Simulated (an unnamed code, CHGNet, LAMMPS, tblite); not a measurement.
**Ladder of methods for the equilibrium lattice constant a of 2H MoS₂**

Reference value: 3.16 Å (measured, 300 K, not corrected to a static lattice; as tabulated in arXiv:1605.07067).

```csv
level (code),value (Å)
REBO MoS.rebomos (LAMMPS),3.166
GFN2-xTB (tblite),3.131
CHGNet 0.3.0,3.194
PBE (unnamed code),3.185
PBE-D3(BJ) (unnamed code),…
```

Task: Fill in the missing entries.

Result: 
- PBE-D3(BJ) (unnamed code), value (Å): 3.149

Differences against the reference: REBO MoS.rebomos +0.19 %, GFN2-xTB -0.92 %, CHGNet 0.3.0 +1.08 %, PBE +0.79 %, PBE-D3(BJ) -0.35 %.

The reference is not for a static lattice or low temperature, so close values are not ranked against it.

The reference isn't brought to a static lattice, while the calculations are for one, so the differences are not the levels' errors alone. The crystal itself was run without spin with PBE, PBE-D3(BJ); a magnetic state was not tried in these runs. The layer spacing differs far more than a: c is 12.17 Å with REBO MoS.rebomos, 12.13 Å with GFN2-xTB and 12.09 Å with PBE-D3(BJ), but 14.80 Å with PBE and 17.56 Å with CHGNet 0.3.0, whose layers lie too far apart. GFN2-xTB: the method was fitted mainly to molecules. GFN2-xTB: the run uses a supercell at the zone centre in place of a k mesh. CHGNet 0.3.0: the cell moved over 20 % in volume from its start. PBE: for a layered or molecular solid the relaxed cell lies over 5 % above the published volume, where the minimum can be shallow. PBE: the cell comes from a level without a dispersion term, which matters for the spacing of layers, chains or molecules. The unnamed code's density-functional and Hartree–Fock values are scalar-relativistic unless marked +SOC, with PAW data made under PBE.

Empirical potentials (REBO MoS.rebomos) are fitted to chosen data: where that held the value shown, agreement is built in, and what lay outside the fit can be far off. Machine-learned potentials (CHGNet 0.3.0) are trained on DFT data: a solid inside that data is no test of them.

Differences are worked out from the printed values.
